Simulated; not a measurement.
# AlPH (doublet): correlated methods under varied settings at distance Al1–P2 = 2.144 Å

Aim: run AlPH (doublet) at one geometry under a spread of methods and options, and see what each costs and gives.

The runs use an electronic-structure code, Gaussian basis; the settings change from run to run.

24 further runs of the same task are left out: 22 that didn't finish, 2 set aside as unsound or not needed.

**1. The system**

The geometry derives from a PBE0/def2-TZVP stationary point (not a proven minimum). One bond is set to the value named and the two fragments are kept rigid.

3 atoms, charge 0, spin multiplicity 2.

Atoms are counted from 1 here; the program's logs count them from 0.

Bond lengths: Al1–P2 2.144 Å, Al1–H3 1.581 Å. Angles: P2–Al1–H3 180.0°.

**2. CASCI(1,8)/6-31G**

Contents of in.yaml:

```yaml
crystal:
  periodic: [false, false, false]
  atoms:
    - {symbol: Al, position_ang: [0.000000, 0.000000, 0.187600]}
    - {symbol: P, position_ang: [0.000000, 0.000000, -1.956600]}
    - {symbol: H, position_ang: [0.000000, 0.000000, 1.769000]}
basis:
  gaussian: {orbitals: 6-31G}
magnetization: {spin_polarized: false, initial_magnetization: 1}
correlation: {active_space: {window: {electrons: 1, orbitals: 8}, fixed_orbitals: true, states: [{multiplicity: 2, weights: [1, 1]}], root: 0}}
output: {forces: true}
```

Run with:

```
$ dft run in.yaml --threads 1 --pin off --events-out ev --progress --plain --max-ram 2393MiB
```

What it wrote:

```text
Functional definition: HF
  name "HF"
  cite "Fock, Z. Phys. 61, 126 (1930) doi:10.1007/BF01340294"
  parent pbe
  exchange = exact_x
  correlation = 0
546 factors; integrals over basis functions are off by at most 7.5e-8 eV
mean field evaluation 1: about -15866.2628 eV, gradient 1.2e1 eV
mean field evaluation 2: about -15866.2661 eV, gradient 1.2e1 eV
mean field evaluation 4: about -15867.1255 eV, gradient 1.7e0 eV
mean field evaluation 8: about -15867.1579 eV, gradient 3.4e-3 eV
mean field evaluation 16: about -15867.1619 eV, gradient 3.0e-3 eV
mean field evaluation 32: about -15865.3849 eV, gradient 1.1e0 eV
mean field -15867.15789913 eV, -583.1072976473 hartree, gradient 2.3e-6 eV, S^2 0.750000; 4 other end points of the search recorded, 0 dependent functions left out
reference -15867.15789913 eV, -583.1072976473 hartree; 15, 14 occupied and 13, 14 virtual orbitals, 546 factors
state -15867.15789913 eV, -583.1072976473 hartree
state -15862.52431920 eV, -582.9370167253 hartree
the calculation of the forces begins
Total energy: -15867.15789913 eV, -583.1072976473 hartree
Atom 0 at     0.000000     0.000000     0.187600 Å, force    -0.000000     0.000000     1.270524 eV/Å
Atom 1 at     0.000000     0.000000    -1.956600 Å, force     0.000000    -0.000000    -1.290435 eV/Å
Atom 2 at     0.000000     0.000000     1.769000 Å, force     0.000000    -0.000000     0.019911 eV/Å
Dipole moment:    -0.000000    -0.000000     0.855538 e Å
```

Run time: 0.78 s. Hardware: 1 thread of Arm Neoverse V1, shared host.

From the report: 3 determinants; active occupations (of the averaged states) 0.50, 0.50, 0.00, 0.00, 0.00, 0.00, 0.00, 0.00. With so small a space the active step adds no correlation: the energy is the mean field's.

**3. CASSCF(9,6)/def2-SVP**

Contents of in.yaml:

```yaml
crystal:
  periodic: [false, false, false]
  atoms:
    - {symbol: Al, position_ang: [0.000000, 0.000000, 0.187600]}
    - {symbol: P, position_ang: [0.000000, 0.000000, -1.956600]}
    - {symbol: H, position_ang: [0.000000, 0.000000, 1.769000]}
basis:
  gaussian: {orbitals: def2-SVP}
magnetization: {spin_polarized: false, initial_magnetization: 1}
correlation: {active_space: {window: {electrons: 9, orbitals: 6}}}
accuracy: high
output: {forces: true}
```

Same command.

What it wrote, cut to the lines that bear on the results:

```text
Functional definition: HF
  name "HF"
  cite "Fock, Z. Phys. 61, 126 (1930) doi:10.1007/BF01340294"
  parent pbe
[...]
677 factors; integrals over basis functions are off by at most 4.0e-9 eV
[...]
mean field -15863.93208890 eV, -582.9887513078 hartree, gradient 1.8e-8 eV, S^2 0.750000; 4 other end points of the search recorded, 0 dependent functions left out
reference -15863.93208890 eV, -582.9887513078 hartree; 15, 14 occupied and 26, 27 virtual orbitals, 677 factors
state -15864.34875604 eV, -583.0040635428 hartree
[...]
WARN: the results are in doubt because the forces break the atoms' symmetry
Total energy: -15864.34875604 eV, -583.0040635428 hartree
Atom 0 at     0.000000     0.000000     0.187600 Å, force     0.312182    -0.000051     0.261534 eV/Å
Atom 1 at     0.000000     0.000000    -1.956600 Å, force    -0.132511     0.000022    -0.084438 eV/Å
Atom 2 at     0.000000     0.000000     1.769000 Å, force    -0.179670     0.000029    -0.177096 eV/Å
Dipole moment:    -0.072901     0.000012     0.602087 e Å
In doubt: the forces break the atoms' symmetry
```

Wall time 6 s (1 thread of Arm Neoverse V1, shared host).

From the report: 90 determinants; active occupations 2.00, 2.00, 2.00, 1.94, 1.00, 0.06. The program marks this result as in doubt; its last lines say why.

**4. CCSD(T) on ROHF/6-31G**

Changes to in.yaml since step 3:

```diff
@@ -7,6 +7,6 @@
 basis:
-  gaussian: {orbitals: def2-SVP}
+  gaussian: {orbitals: 6-31G}
 magnetization: {spin_polarized: false, initial_magnetization: 1}
-correlation: {active_space: {window: {electrons: 9, orbitals: 6}}}
-accuracy: high
+correlation: {method: ccsd_t, electrons: outside_noble_gas}
+scf: {lower_state_search: off}
 output: {forces: true}
```

Launched as before.

What it wrote, cut to the lines that bear on the results:

```text
Functional definition: HF
  name "HF"
  cite "Fock, Z. Phys. 61, 126 (1930) doi:10.1007/BF01340294"
  parent pbe
[...]
310 factors; integrals over basis functions are off by at most 1.3e-4 eV
[...]
mean field -15867.15779347 eV, -583.1072937642 hartree, gradient 2.3e-6 eV, S^2 0.750000; 0 other end points of the search recorded, 0 dependent functions left out
10 core orbitals not correlated: weight in the atoms' cores, before any rotation towards them, 1.000 or more for the frozen orbitals, at most 0.000 for the correlated occupied ones
reference -15867.15779347 eV, -583.1072937642 hartree; 5, 4 occupied and 13, 14 virtual orbitals, 310 factors
second order -2.10086418 eV of doubles, -0.00919516 eV of singles
cycle   1  -2.38690699 eV  change   -2.8e-1 eV  update   9.8e-2
[...]
cycle  16  -2.64208413 eV  change   -1.9e-7 eV  update   4.2e-7
perturbative correction -0.10209067 eV, -0.0037517628 hartree
[...]
Total energy: -15869.90196826 eV, -583.2081403277 hartree
Atom 0 at     0.000000     0.000000     0.187600 Å, force     0.000000     0.000000     1.511297 eV/Å
Atom 1 at     0.000000     0.000000    -1.956600 Å, force    -0.000000    -0.000000    -1.959225 eV/Å
Atom 2 at     0.000000     0.000000     1.769000 Å, force     0.000000     0.000000     0.447927 eV/Å
Dipole moment:    -0.000000     0.000000     0.536692 e Å
Checks for a lower state left out: starts, cluster_reference, orbital_swaps, neighbouring_geometries, increment
```

Run time: 0.72 s. Hardware: 1 thread of Arm Neoverse V1, shared host.

From the report: correlation -2.7442 eV; T1 0.037; largest double amplitude 0.12.

**5. CCSDT(Q)/B on ROHF/cc-pVDZ**

Contents of in.yaml:

```yaml
crystal:
  periodic: [false, false, false]
  atoms:
    - {symbol: Al, position_ang: [0.000000, 0.000000, 0.187600]}
    - {symbol: P, position_ang: [0.000000, 0.000000, -1.956600]}
    - {symbol: H, position_ang: [0.000000, 0.000000, 1.769000]}
basis:
  gaussian: {orbitals: cc-pVDZ}
magnetization: {spin_polarized: false, initial_magnetization: 1}
correlation: {method: ccsdt_q_b, electrons: valence, diis_vectors: 4}
scf: {lower_state_search: full}
```

Same command.

What it wrote, cut to the lines that bear on the results:

```text
Functional definition: HF
  name "HF"
  cite "Fock, Z. Phys. 61, 126 (1930) doi:10.1007/BF01340294"
  parent pbe
[...]
749 factors; integrals over basis functions are off by at most 1.6e-7 eV
[...]
mean field -15869.13620527 eV, -583.1799990569 hartree, gradient 2.3e-6 eV, S^2 0.750000; 10 other end points of the search recorded, 0 dependent functions left out
[...]
determinant -15869.13620527 eV, -583.1799990569 hartree, with singles and doubles -15874.08014739 eV, -583.3616855787 hartree
determinant -15867.09602758 eV, -583.1050239096 hartree, with singles and doubles -15872.31633919 eV, -583.2968668227 hartree
10 core orbitals not correlated: weight in the atoms' cores, before any rotation towards them, 1.000 or more for the frozen orbitals, at most 0.000 for the correlated occupied ones
reference -15869.13620527 eV, -583.1799990569 hartree; 5, 4 occupied and 26, 27 virtual orbitals, 749 factors
second order -4.12374734 eV of doubles, -0.05117015 eV of singles
cycle   1  -4.68029635 eV  change   -5.0e-1 eV  update   9.6e-2
[...]
cycle  25  -5.20087650 eV  change   -5.4e-8 eV  update   8.1e-7
perturbative correction -0.01628535 eV, -0.0005984756 hartree
Total energy: -15874.35336712 eV, -583.3717262186 hartree
```

Wall time 12 s (1 thread of Arm Neoverse V1, shared host).

From the report: correlation -5.2172 eV; T1 0.030; largest double amplitude 0.11.

**6. CCSDT(Q)/B on UHF/STO-3G**

Contents of in.yaml:

```yaml
crystal:
  periodic: [false, false, false]
  atoms:
    - {symbol: Al, position_ang: [0.000000, 0.000000, 0.187600]}
    - {symbol: P, position_ang: [0.000000, 0.000000, -1.956600]}
    - {symbol: H, position_ang: [0.000000, 0.000000, 1.769000]}
basis:
  gaussian: {orbitals: STO-3G}
magnetization: {spin_polarized: true, initial_magnetization: 1}
correlation: {method: ccsdt_q_b, electrons: all}
```

Launched as before.

What it wrote, cut to the lines that bear on the results:

```text
Functional definition: HF
  name "HF"
  cite "Fock, Z. Phys. 61, 126 (1930) doi:10.1007/BF01340294"
  parent pbe
[...]
309 factors; integrals over basis functions are off by at most 2.6e-8 eV
[...]
mean field -15683.78506628 eV, -576.3684703343 hartree, gradient 2.1e-6 eV, S^2 0.879686; 12 other end points of the search recorded, 0 dependent functions left out
determinant -15683.78506628 eV, -576.3684703343 hartree, with singles and doubles -15686.23061198 eV, -576.4583424814 hartree
determinant -15681.17338166 eV, -576.2724926951 hartree, with singles and doubles -15682.56991028 eV, -576.3238141750 hartree
determinant -15680.77760468 eV, -576.2579481590 hartree, with singles and doubles -15682.46713436 eV, -576.3200372297 hartree
determinant -15680.39005033 eV, -576.2437057996 hartree, with singles and doubles -15682.49792856 eV, -576.3211688957 hartree
reference -15683.78506628 eV, -576.3684703343 hartree; 15, 14 occupied and 4, 5 virtual orbitals, 309 factors
second order -1.83867610 eV of doubles, -0.00000000 eV of singles
cycle   1  -2.08059650 eV  change   -2.4e-1 eV  update   1.1e-1
[...]
cycle  20  -2.64202618 eV  change   -2.3e-6 eV  update   7.6e-7
perturbative correction 0.00460710 eV, 0.0001693078 hartree
Total energy: -15686.42248535 eV, -576.4653936976 hartree
```

Wall time 21 s (1 thread of Arm Neoverse V1, shared host); peak memory 0.85 GiB.

From the report: ⟨S²⟩ of the determinant 0.880 (pure doublet: 0.75); correlation -2.6374 eV; T1 0.029; largest double amplitude 0.16.

**7. All runs side by side**

Where basis and cores are those of an earlier FCI/6-31G run (-15869.9374 eV), and the state is the same kind, the miss against it is given. † marks a result that the program doubts.

| level | correlated | functions | energy (eV) | from FCI (meV) | time |
| --- | --- | --- | --- | --- | --- |
| CASCI(1,8)/6-31G (lowest root of an average) |  | 28 | -15867.1579 |  | 0.78 s |
| CASSCF(9,6)/def2-SVP † |  | 41 | -15864.3488 |  | 6 s |
| CCSD(T) on ROHF/6-31G | outside noble gas | 28 | -15869.9020 | 35.4 | 0.72 s |
| CCSDT(Q)/B on ROHF/cc-pVDZ | valence | 41 | -15874.3534 |  | 12 s |
| CCSDT(Q)/B on UHF/STO-3G | all | 19 | -15686.4225 |  | 21 s |

**8. Outcome**

| quantity | value |
| --- | --- |
| runs | 5 |
| quickest | CCSD(T) on ROHF/6-31G, 0.72 s |
| slowest | CCSDT(Q)/B on UHF/STO-3G, 21 s |

What this shows: Total energies in different bases, with other cores or another treatment of relativity can't be set against each other. CCSDT(Q)/B on UHF/STO-3G took 29 times as long as CCSD(T) on ROHF/6-31G; the jobs differ in more than the method.
